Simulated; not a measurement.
Rock-salt ScN was calculated with PBE0 (plane waves, PAW).

Numerical settings: plane-wave cutoff 460 eV, 10×10×10 k mesh, Fermi–Dirac smearing 0.01 eV, scalar-relativistic PAW data made under PBE.

A third-order Birch–Murnaghan fit to the energies gives V0 = 11.304 Å³/atom, B0 = 217 GPa, B′ = 4.1.

```
V (Å³/atom)  P (GPa)
-----------  -------
10.741         12.33
11.024          5.75
11.188          2.30
11.589           [?]
11.872           [?]
```

Estimate the withheld pressures from this fit; the answers are the runs' own values.


- 11.589, P (GPa): -5.14
- 11.872, P (GPa): -9.64

The formula P = (3/2) B0 (x^(7/3) − x^(5/3)) [1 + (3/4)(B′ − 4)(x^(2/3) − 1)] with x = V0/V meets the computed pressures within 0.03 GPa when these rounded values are put in.

Measured, for comparison: equilibrium volume per atom 11.40 Å³/atom (room temperature, no zero-point or thermal correction; as tabulated in Ekuma et al. (2012), arXiv:1206.4277). Computed (rounded) less measured: equilibrium volume per atom -0.9 %. A static lattice is as a rule a little smaller and stiffer than an uncorrected measurement, which narrows the difference in the equilibrium volume per atom and would widen misses of the other sign.

The computed numbers hold no vibrational or temperature effects.

It cost around 16 core-minutes (rough) of CPU time.

The program is an electronic-structure code.
